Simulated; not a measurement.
# AlCO (quartet): PBE, revPBE, r2SCAN, PBE0, B3LYP, BHLYP over vertical spin and charge gaps and displaced geometries, cc-pVDZ

How well do these functionals follow the top wave-function level for AlCO (quartet) over vertical spin and charge gaps and displaced geometries?

Method: cc-pVDZ, all electrons in the functionals; program: unnamed code, Gaussian basis.

Plan: PBE, revPBE, r2SCAN, PBE0, B3LYP, BHLYP, at charge 0, quartet; charge 0, doublet; charge 0, sextet; charge 1, triplet; charge 1, quintet; displaced geometry v1; displaced geometry v2 (not every functional at every point).

28 further runs of the same task are left out: 10 for a known fault of the program, 8 that didn't finish, 10 set aside as unsound or not needed.

## (1) The geometry

The geometry is a PBE0/def2-TZVP stationary point (not a proven minimum).

3 atoms, charge 0, spin multiplicity 4.

Atoms are counted from 1 here; the program's logs count them from 0.

Bond lengths: C1–Al2 1.893 Å, Al2–O3 1.598 Å. Angles: C1–Al2–O3 180.0°.

No dispersion term is added. B3LYP takes the VWN-RPA correlation.

The geometry shown and the zero of energy belong to the point charge 0, quartet. The yardstick, UCCSD(T), and other wave-function levels (R restricted, U unrestricted, valence and pair active spaces) come from earlier runs.

## (2) PBE, charge 0, quartet

in.yaml

```yaml
crystal:
  periodic: [false, false, false]
  atoms:
    - {symbol: C, position_ang: [0.000000, 0.000000, 1.794300]}
    - {symbol: Al, position_ang: [0.000000, 0.000000, -0.098300]}
    - {symbol: O, position_ang: [0.000000, 0.000000, -1.696000]}
basis:
  gaussian: {orbitals: cc-pVDZ}
magnetization: {spin_polarized: true, initial_magnetization: 3}
hamiltonian: {xc: {name: PBE}}
output: {orbitals: {seedname: orbitals}}
```

Run with:

```sh
$ dft run in.yaml --threads 1 --pin off --events-out ev --progress --plain --max-ram 2393MiB
```

The log of the run (excerpt; [...] marks lines left out):

```text
Functional definition: PBE
  name "PBE"
  cite "Perdew, Burke & Ernzerhof, Phys. Rev. Lett. 77, 3865 (1996) doi:10.1103/PhysRevLett.77.3865"
  parent pbe
[...]
568 factors; their error is unknown
[...]
mean field -9667.76570390 eV, -355.2838365714 hartree, gradient 1.7e-5 eV, S^2 3.757546; 3 other end points of the search recorded, 0 dependent functions left out
reference -9667.76573745 eV, -355.2838378045 hartree; 15, 12 occupied and 31, 34 virtual orbitals, 568 factors
Total energy: -9667.76573745 eV, -355.2838378045 hartree
```

Wall time 4.2 s (1 thread of Intel Xeon at 2.50GHz, shared host).

From the report: ⟨S²⟩ of the determinant 3.758 (pure quartet: 3.75).

## (3) PBE, charge 0, doublet

Edit in.yaml of step 2 so:

```diff
@@ -8,3 +8,3 @@
   gaussian: {orbitals: cc-pVDZ}
-magnetization: {spin_polarized: true, initial_magnetization: 3}
+magnetization: {spin_polarized: true, initial_magnetization: 1}
 hamiltonian: {xc: {name: PBE}}
```

The command is unchanged.

The log of the run (excerpt; [...] marks lines left out):

```text
Functional definition: PBE
  name "PBE"
  cite "Perdew, Burke & Ernzerhof, Phys. Rev. Lett. 77, 3865 (1996) doi:10.1103/PhysRevLett.77.3865"
  parent pbe
[...]
568 factors; their error is unknown
[...]
mean field -9667.38821089 eV, -355.2699639591 hartree, gradient 2.1e-5 eV, S^2 1.454611; 16 other end points of the search recorded, 0 dependent functions left out
reference -9667.38824377 eV, -355.2699651676 hartree; 14, 13 occupied and 32, 33 virtual orbitals, 568 factors
Total energy: -9667.38824377 eV, -355.2699651676 hartree
```

Run time: 19 s. Hardware: 1 thread of Intel Xeon at 2.50GHz, shared host.

From the report: ⟨S²⟩ of the determinant 1.455 (pure doublet: 0.75). The determinant is far from a pure spin state, so its energy mixes those of several spin states (harmless only where they are near-degenerate, as at dissociation).

From charge 0, quartet: +8.7 kcal/mol.

## (4) PBE, charge 0, sextet

Edit in.yaml of step 3 so:

```diff
@@ -8,3 +8,3 @@
   gaussian: {orbitals: cc-pVDZ}
-magnetization: {spin_polarized: true, initial_magnetization: 1}
+magnetization: {spin_polarized: true, initial_magnetization: 5}
 hamiltonian: {xc: {name: PBE}}
```

Same command.

The log of the run (excerpt; [...] marks lines left out):

```text
Functional definition: PBE
  name "PBE"
  cite "Perdew, Burke & Ernzerhof, Phys. Rev. Lett. 77, 3865 (1996) doi:10.1103/PhysRevLett.77.3865"
  parent pbe
[...]
568 factors; their error is unknown
[...]
mean field -9663.79196878 eV, -355.1378044991 hartree, gradient 2.3e-5 eV, S^2 8.752514; 2 other end points of the search recorded, 0 dependent functions left out
reference -9663.79200497 eV, -355.1378058293 hartree; 16, 11 occupied and 30, 35 virtual orbitals, 568 factors
Total energy: -9663.79200497 eV, -355.1378058293 hartree
```

Wall time 3.2 s (1 thread of Intel Xeon at 2.50GHz, shared host).

From the report: ⟨S²⟩ of the determinant 8.753 (pure sextet: 8.75).

From charge 0, quartet: +91.6 kcal/mol.

## (5) PBE, charge 1, triplet

Edit in.yaml of step 4 so:

```diff
@@ -8,3 +8,4 @@
   gaussian: {orbitals: cc-pVDZ}
-magnetization: {spin_polarized: true, initial_magnetization: 5}
+total_charge: 1
+magnetization: {spin_polarized: true, initial_magnetization: 2}
 hamiltonian: {xc: {name: PBE}}
```

The command is unchanged.

The log of the run (excerpt; [...] marks lines left out):

```text
Functional definition: PBE
  name "PBE"
  cite "Perdew, Burke & Ernzerhof, Phys. Rev. Lett. 77, 3865 (1996) doi:10.1103/PhysRevLett.77.3865"
  parent pbe
[...]
568 factors; their error is unknown
[...]
mean field -9657.64660332 eV, -354.9119664840 hartree, gradient 1.2e-5 eV, S^2 2.689188; 8 other end points of the search recorded, 0 dependent functions left out
reference -9657.64664171 eV, -354.9119678948 hartree; 14, 12 occupied and 32, 34 virtual orbitals, 568 factors
Total energy: -9657.64664171 eV, -354.9119678948 hartree
```

It took 11 s on 1 thread of Intel Xeon at 2.50GHz, shared host.

From the report: ⟨S²⟩ of the determinant 2.689 (pure triplet: 2.00). The determinant is far from a pure spin state, so its energy mixes those of several spin states (harmless only where they are near-degenerate, as at dissociation).

From charge 0, quartet: +233.4 kcal/mol.

## (6) PBE, charge 1, quintet

Edit in.yaml of step 5 so:

```diff
@@ -9,3 +9,3 @@
 total_charge: 1
-magnetization: {spin_polarized: true, initial_magnetization: 2}
+magnetization: {spin_polarized: true, initial_magnetization: 4}
 hamiltonian: {xc: {name: PBE}}
```

The command is unchanged.

The log of the run (excerpt; [...] marks lines left out):

```text
Functional definition: PBE
  name "PBE"
  cite "Perdew, Burke & Ernzerhof, Phys. Rev. Lett. 77, 3865 (1996) doi:10.1103/PhysRevLett.77.3865"
  parent pbe
[...]
568 factors; their error is unknown
[...]
mean field -9657.31714039 eV, -354.8998589447 hartree, gradient 9.4e-6 eV, S^2 6.002774; 3 other end points of the search recorded, 0 dependent functions left out
reference -9657.31717916 eV, -354.8998603695 hartree; 15, 11 occupied and 31, 35 virtual orbitals, 568 factors
Total energy: -9657.31717916 eV, -354.8998603695 hartree
```

Wall time 2.5 s (1 thread of Intel Xeon at 2.50GHz, shared host).

From the report: ⟨S²⟩ of the determinant 6.003 (pure quintet: 6.00).

From charge 0, quartet: +240.9 kcal/mol.

## (7) PBE, displaced geometry v1

in.yaml

```yaml
crystal:
  periodic: [false, false, false]
  atoms:
    - {symbol: C, position_ang: [-0.015433, -0.009008, 1.815940]}
    - {symbol: Al, position_ang: [-0.016266, -0.025151, -0.087813]}
    - {symbol: O, position_ang: [0.031698, 0.034159, -1.728127]}
basis:
  gaussian: {orbitals: cc-pVDZ}
magnetization: {spin_polarized: true, initial_magnetization: 3}
hamiltonian: {xc: {name: PBE}}
output: {orbitals: {seedname: orbitals}}
```

Launched as before.

The log of the run (excerpt; [...] marks lines left out):

```text
Functional definition: PBE
  name "PBE"
  cite "Perdew, Burke & Ernzerhof, Phys. Rev. Lett. 77, 3865 (1996) doi:10.1103/PhysRevLett.77.3865"
  parent pbe
[...]
568 factors; their error is unknown
[...]
mean field -9667.82660652 eV, -355.2860747014 hartree, gradient 1.1e-5 eV, S^2 3.759115; 4 other end points of the search recorded, 0 dependent functions left out
reference -9667.82663965 eV, -355.2860759189 hartree; 15, 12 occupied and 31, 34 virtual orbitals, 568 factors
Total energy: -9667.82663965 eV, -355.2860759189 hartree
```

Wall time 6 s (1 thread of Intel Xeon at 2.50GHz, shared host).

From the report: ⟨S²⟩ of the determinant 3.759 (pure quartet: 3.75).

From charge 0, quartet: -1.4 kcal/mol.

## (8) PBE, displaced geometry v2

in.yaml

```yaml
crystal:
  periodic: [false, false, false]
  atoms:
    - {symbol: C, position_ang: [0.084376, 0.005225, 1.789298]}
    - {symbol: Al, position_ang: [-0.080498, 0.013599, -0.091709]}
    - {symbol: O, position_ang: [-0.003878, -0.018825, -1.697589]}
basis:
  gaussian: {orbitals: cc-pVDZ}
magnetization: {spin_polarized: true, initial_magnetization: 3}
hamiltonian: {xc: {name: PBE}}
output: {orbitals: {seedname: orbitals}}
```

The command is unchanged.

The log of the run (excerpt; [...] marks lines left out):

```text
Functional definition: PBE
  name "PBE"
  cite "Perdew, Burke & Ernzerhof, Phys. Rev. Lett. 77, 3865 (1996) doi:10.1103/PhysRevLett.77.3865"
  parent pbe
[...]
568 factors; their error is unknown
[...]
mean field -9667.77299153 eV, -355.2841043867 hartree, gradient 1.9e-5 eV, S^2 3.758171; 4 other end points of the search recorded, 0 dependent functions left out
reference -9667.77302480 eV, -355.2841056095 hartree; 15, 12 occupied and 31, 34 virtual orbitals, 568 factors
Total energy: -9667.77302480 eV, -355.2841056095 hartree
```

Wall time 6 s (1 thread of Intel Xeon at 2.50GHz, shared host).

From the report: ⟨S²⟩ of the determinant 3.758 (pure quartet: 3.75).

From charge 0, quartet: -0.2 kcal/mol.

## (9) revPBE, charge 0, quartet

in.yaml

```yaml
crystal:
  periodic: [false, false, false]
  atoms:
    - {symbol: C, position_ang: [0.000000, 0.000000, 1.794300]}
    - {symbol: Al, position_ang: [0.000000, 0.000000, -0.098300]}
    - {symbol: O, position_ang: [0.000000, 0.000000, -1.696000]}
basis:
  gaussian: {orbitals: cc-pVDZ}
magnetization: {spin_polarized: true, initial_magnetization: 3}
hamiltonian: {xc: {name: revPBE}}
```

Launched as before.

The log of the run (excerpt; [...] marks lines left out):

```text
Functional definition: revPBE
  name "revPBE"
  cite "Zhang & Yang, Phys. Rev. Lett. 80, 890 (1998) doi:10.1103/PhysRevLett.80.890"
  cite "Perdew, Burke & Ernzerhof, Phys. Rev. Lett. 77, 3865 (1996) doi:10.1103/PhysRevLett.77.3865"
[...]
568 factors; their error is unknown
[...]
mean field -9672.73066332 eV, -355.4662954647 hartree, gradient 2.7e-5 eV, S^2 3.757975; 3 other end points of the search recorded, 0 dependent functions left out
reference -9672.73070504 eV, -355.4662969980 hartree; 15, 12 occupied and 31, 34 virtual orbitals, 568 factors
Total energy: -9672.73070504 eV, -355.4662969980 hartree
```

It took 4.1 s on 1 thread of Intel Xeon at 2.50GHz, shared host.

From the report: ⟨S²⟩ of the determinant 3.758 (pure quartet: 3.75).

## (10) revPBE, charge 0, doublet

Edit in.yaml of step 9 so:

```diff
@@ -8,3 +8,3 @@
   gaussian: {orbitals: cc-pVDZ}
-magnetization: {spin_polarized: true, initial_magnetization: 3}
+magnetization: {spin_polarized: true, initial_magnetization: 1}
 hamiltonian: {xc: {name: revPBE}}
```

The command is unchanged.

The log of the run (excerpt; [...] marks lines left out):

```text
Functional definition: revPBE
  name "revPBE"
  cite "Zhang & Yang, Phys. Rev. Lett. 80, 890 (1998) doi:10.1103/PhysRevLett.80.890"
  cite "Perdew, Burke & Ernzerhof, Phys. Rev. Lett. 77, 3865 (1996) doi:10.1103/PhysRevLett.77.3865"
[...]
568 factors; their error is unknown
[...]
mean field -9672.35839787 eV, -355.4526149616 hartree, gradient 1.3e-5 eV, S^2 1.466606; 16 other end points of the search recorded, 0 dependent functions left out
reference -9672.35843871 eV, -355.4526164627 hartree; 14, 13 occupied and 32, 33 virtual orbitals, 568 factors
Total energy: -9672.35843871 eV, -355.4526164627 hartree
```

Run time: 17 s. Hardware: 1 thread of Intel Xeon at 2.50GHz, shared host.

From the report: ⟨S²⟩ of the determinant 1.467 (pure doublet: 0.75). The determinant is far from a pure spin state, so its energy mixes those of several spin states (harmless only where they are near-degenerate, as at dissociation).

From charge 0, quartet: +8.6 kcal/mol.

## (11) revPBE, charge 1, quintet

Edit in.yaml of step 10 so:

```diff
@@ -8,3 +8,4 @@
   gaussian: {orbitals: cc-pVDZ}
-magnetization: {spin_polarized: true, initial_magnetization: 1}
+total_charge: 1
+magnetization: {spin_polarized: true, initial_magnetization: 4}
 hamiltonian: {xc: {name: revPBE}}
```

Launched as before.

The log of the run (excerpt; [...] marks lines left out):

```text
Functional definition: revPBE
  name "revPBE"
  cite "Zhang & Yang, Phys. Rev. Lett. 80, 890 (1998) doi:10.1103/PhysRevLett.80.890"
  cite "Perdew, Burke & Ernzerhof, Phys. Rev. Lett. 77, 3865 (1996) doi:10.1103/PhysRevLett.77.3865"
[...]
568 factors; their error is unknown
[...]
mean field -9662.39358727 eV, -355.0864149266 hartree, gradient 1.4e-5 eV, S^2 6.002903; 3 other end points of the search recorded, 0 dependent functions left out
reference -9662.39363539 eV, -355.0864166950 hartree; 15, 11 occupied and 31, 35 virtual orbitals, 568 factors
Total energy: -9662.39363539 eV, -355.0864166950 hartree
```

It took 2.8 s on 1 thread of Intel Xeon at 2.50GHz, shared host.

From the report: ⟨S²⟩ of the determinant 6.003 (pure quintet: 6.00).

From charge 0, quartet: +238.4 kcal/mol.

## (12) r2SCAN, charge 0, quartet

Edit in.yaml of step 11 so:

```diff
@@ -8,4 +8,3 @@
   gaussian: {orbitals: cc-pVDZ}
-total_charge: 1
-magnetization: {spin_polarized: true, initial_magnetization: 4}
-hamiltonian: {xc: {name: revPBE}}
+magnetization: {spin_polarized: true, initial_magnetization: 3}
+hamiltonian: {xc: {name: r2SCAN}}
```

Same command.

The log of the run (excerpt; [...] marks lines left out):

```text
Functional definition: r2SCAN
  name "r2SCAN"
  cite "Furness, Kaplan, Ning, Perdew & Sun, J. Phys. Chem. Lett. 11, 8208 (2020) doi:10.1021/acs.jpclett.0c02405"
  cite "Furness, Kaplan, Ning, Perdew & Sun, J. Phys. Chem. Lett. 11, 9248 (2020) doi:10.1021/acs.jpclett.0c03077"
  parent r2scan
[...]
568 factors; their error is unknown
[...]
mean field -9672.81039614 eV, -355.4692255918 hartree, gradient 1.4e-5 eV, S^2 3.765935; 3 other end points of the search recorded, 0 dependent functions left out
reference -9672.81041005 eV, -355.4692261028 hartree; 15, 12 occupied and 31, 34 virtual orbitals, 568 factors
Total energy: -9672.81041005 eV, -355.4692261028 hartree
```

It took 9 s on 1 thread of Intel Xeon at 2.50GHz, shared host.

From the report: ⟨S²⟩ of the determinant 3.766 (pure quartet: 3.75).

## (13) r2SCAN, charge 0, doublet

Edit in.yaml of step 12 so:

```diff
@@ -8,3 +8,4 @@
   gaussian: {orbitals: cc-pVDZ}
-magnetization: {spin_polarized: true, initial_magnetization: 3}
+magnetization: {spin_polarized: true, initial_magnetization: 1}
 hamiltonian: {xc: {name: r2SCAN}}
+output: {forces: true}
```

The command is unchanged.

The log of the run:

```text
Functional definition: r2SCAN
  name "r2SCAN"
  cite "Furness, Kaplan, Ning, Perdew & Sun, J. Phys. Chem. Lett. 11, 8208 (2020) doi:10.1021/acs.jpclett.0c02405"
  cite "Furness, Kaplan, Ning, Perdew & Sun, J. Phys. Chem. Lett. 11, 9248 (2020) doi:10.1021/acs.jpclett.0c03077"
  parent r2scan
  parameter k0 = 0.174
  parameter k1 = 0.065
  parameter a1 = 4.9479
  exchange = r2scan_x(k0 = k0, k1 = k1, a1 = a1)
  correlation = r2scan_c
568 factors; their error is unknown
mean field evaluation 1: about -9660.3507 eV, gradient 5.1e1 eV
mean field evaluation 2: about -9436.6024 eV, gradient 1.3e2 eV
mean field evaluation 4: about -9584.1153 eV, gradient 1.0e2 eV
mean field evaluation 8: about -9671.8028 eV, gradient 2.8e-1 eV
mean field evaluation 16: about -9672.2783 eV, gradient 6.7e-1 eV
mean field evaluation 32: about -9671.8008 eV, gradient 2.8e-1 eV
mean field evaluation 64: about -9671.0277 eV, gradient 4.5e0 eV
mean field evaluation 96: about -9671.8231 eV, gradient 9.6e-6 eV
mean field evaluation 128: about -9672.2406 eV, gradient 7.8e-1 eV
mean field evaluation 160: about -9672.1825 eV, gradient 1.9e0 eV
mean field -9672.25472776 eV, -355.4488051556 hartree, gradient 1.7e-5 eV, S^2 1.576444; 18 other end points of the search recorded, 0 dependent functions left out
the calculation of the forces begins
reference -9672.25474154 eV, -355.4488056619 hartree; 14, 13 occupied and 32, 33 virtual orbitals, 568 factors
WARN: the results are in doubt because the forces break the atoms' symmetry
Total energy: -9672.25474154 eV, -355.4488056619 hartree
Atom 0 at     0.000000     0.000000     1.794300 Å, force    -0.015277    -0.000000     1.260515 eV/Å
Atom 1 at     0.000000     0.000000    -0.098300 Å, force     0.033372     0.000000     0.605859 eV/Å
Atom 2 at     0.000000     0.000000    -1.696000 Å, force    -0.018095    -0.000000    -1.866374 eV/Å
Dipole moment:     0.005656     0.000000     0.618217 e Å
In doubt: the forces break the atoms' symmetry
```

Wall time 39 s (1 thread of Intel Xeon at 2.50GHz, shared host).

From the report: ⟨S²⟩ of the determinant 1.576 (pure doublet: 0.75). The determinant is far from a pure spin state, so its energy mixes those of several spin states (harmless only where they are near-degenerate, as at dissociation). The program marks this result as in doubt; its last lines say why.

From charge 0, quartet: +12.8 kcal/mol.

## (14) r2SCAN, charge 0, sextet

Edit in.yaml of step 13 so:

```diff
@@ -8,3 +8,3 @@
   gaussian: {orbitals: cc-pVDZ}
-magnetization: {spin_polarized: true, initial_magnetization: 1}
+magnetization: {spin_polarized: true, initial_magnetization: 5}
 hamiltonian: {xc: {name: r2SCAN}}
```

The command is unchanged.

The log of the run:

```text
Functional definition: r2SCAN
  name "r2SCAN"
  cite "Furness, Kaplan, Ning, Perdew & Sun, J. Phys. Chem. Lett. 11, 8208 (2020) doi:10.1021/acs.jpclett.0c02405"
  cite "Furness, Kaplan, Ning, Perdew & Sun, J. Phys. Chem. Lett. 11, 9248 (2020) doi:10.1021/acs.jpclett.0c03077"
  parent r2scan
  parameter k0 = 0.174
  parameter k1 = 0.065
  parameter a1 = 4.9479
  exchange = r2scan_x(k0 = k0, k1 = k1, a1 = a1)
  correlation = r2scan_c
568 factors; their error is unknown
mean field evaluation 1: about -9666.3623 eV, gradient 2.4e1 eV
mean field evaluation 2: about -9660.0743 eV, gradient 4.4e1 eV
mean field evaluation 4: about -9669.0700 eV, gradient 2.8e0 eV
mean field evaluation 8: about -9669.1392 eV, gradient 3.4e-2 eV
mean field evaluation 16: about -9667.6351 eV, gradient 2.8e0 eV
mean field evaluation 32: about -9669.1065 eV, gradient 2.7e-5 eV
mean field -9669.10648312 eV, -355.3331092988 hartree, gradient 2.7e-5 eV, S^2 8.756204; 2 other end points of the search recorded, 0 dependent functions left out
the calculation of the forces begins
reference -9669.10649678 eV, -355.3331098008 hartree; 16, 11 occupied and 30, 35 virtual orbitals, 568 factors
Total energy: -9669.10649678 eV, -355.3331098008 hartree
Atom 0 at     0.000000     0.000000     1.794300 Å, force     0.000000    -0.000000     1.292923 eV/Å
Atom 1 at     0.000000     0.000000    -0.098300 Å, force    -0.000000     0.000000     6.045541 eV/Å
Atom 2 at     0.000000     0.000000    -1.696000 Å, force     0.000000    -0.000000    -7.338463 eV/Å
Dipole moment:     0.000000     0.000000     0.160986 e Å
```

Wall time 7 s (1 thread of Intel Xeon at 2.50GHz, shared host).

From the report: ⟨S²⟩ of the determinant 8.756 (pure sextet: 8.75).

From charge 0, quartet: +85.4 kcal/mol.

## (15) r2SCAN, charge 1, triplet

Edit in.yaml of step 14 so:

```diff
@@ -8,4 +8,4 @@
   gaussian: {orbitals: cc-pVDZ}
-magnetization: {spin_polarized: true, initial_magnetization: 5}
+total_charge: 1
+magnetization: {spin_polarized: true, initial_magnetization: 2}
 hamiltonian: {xc: {name: r2SCAN}}
-output: {forces: true}
```

Same command.

The log of the run (excerpt; [...] marks lines left out):

```text
Functional definition: r2SCAN
  name "r2SCAN"
  cite "Furness, Kaplan, Ning, Perdew & Sun, J. Phys. Chem. Lett. 11, 8208 (2020) doi:10.1021/acs.jpclett.0c02405"
  cite "Furness, Kaplan, Ning, Perdew & Sun, J. Phys. Chem. Lett. 11, 9248 (2020) doi:10.1021/acs.jpclett.0c03077"
  parent r2scan
[...]
568 factors; their error is unknown
[...]
mean field -9662.77675595 eV, -355.1004961157 hartree, gradient 8.7e-6 eV, S^2 2.872046; 10 other end points of the search recorded, 0 dependent functions left out
reference -9662.77677095 eV, -355.1004966672 hartree; 14, 12 occupied and 32, 34 virtual orbitals, 568 factors
Total energy: -9662.77677095 eV, -355.1004966672 hartree
```

It took 24 s on 1 thread of Intel Xeon at 2.50GHz, shared host.

From the report: ⟨S²⟩ of the determinant 2.872 (pure triplet: 2.00). The determinant is far from a pure spin state, so its energy mixes those of several spin states (harmless only where they are near-degenerate, as at dissociation).

From charge 0, quartet: +231.4 kcal/mol.

## (16) r2SCAN, charge 1, quintet

Edit in.yaml of step 15 so:

```diff
@@ -9,3 +9,4 @@
 total_charge: 1
-magnetization: {spin_polarized: true, initial_magnetization: 2}
+magnetization: {spin_polarized: true, initial_magnetization: 4}
 hamiltonian: {xc: {name: r2SCAN}}
+output: {forces: true}
```

Same command.

The log of the run:

```text
Functional definition: r2SCAN
  name "r2SCAN"
  cite "Furness, Kaplan, Ning, Perdew & Sun, J. Phys. Chem. Lett. 11, 8208 (2020) doi:10.1021/acs.jpclett.0c02405"
  cite "Furness, Kaplan, Ning, Perdew & Sun, J. Phys. Chem. Lett. 11, 9248 (2020) doi:10.1021/acs.jpclett.0c03077"
  parent r2scan
  parameter k0 = 0.174
  parameter k1 = 0.065
  parameter a1 = 4.9479
  exchange = r2scan_x(k0 = k0, k1 = k1, a1 = a1)
  correlation = r2scan_c
568 factors; their error is unknown
mean field evaluation 1: about -9653.0874 eV, gradient 4.7e1 eV
mean field evaluation 2: about -9594.4168 eV, gradient 1.1e2 eV
mean field evaluation 4: about -9661.4580 eV, gradient 1.3e1 eV
mean field evaluation 8: about -9662.6548 eV, gradient 9.1e-2 eV
mean field evaluation 16: about -9662.6549 eV, gradient 3.1e-5 eV
mean field -9662.65487208 eV, -355.0960169664 hartree, gradient 3.1e-5 eV, S^2 6.005166; 2 other end points of the search recorded, 0 dependent functions left out
the calculation of the forces begins
reference -9662.65488695 eV, -355.0960175128 hartree; 15, 11 occupied and 31, 35 virtual orbitals, 568 factors
Total energy: -9662.65488695 eV, -355.0960175128 hartree
Atom 0 at     0.000000     0.000000     1.794300 Å, force     0.000000    -0.000000    -0.470027 eV/Å
Atom 1 at     0.000000     0.000000    -0.098300 Å, force     0.000000     0.000000     6.445601 eV/Å
Atom 2 at     0.000000     0.000000    -1.696000 Å, force    -0.000000    -0.000000    -5.975574 eV/Å
Dipole moment:     0.000000     0.000000     0.410573 e Å
```

It took 6 s on 1 thread of Intel Xeon at 2.50GHz, shared host.

From the report: ⟨S²⟩ of the determinant 6.005 (pure quintet: 6.00).

From charge 0, quartet: +234.2 kcal/mol.

(Part 1 of 3 ends here.)
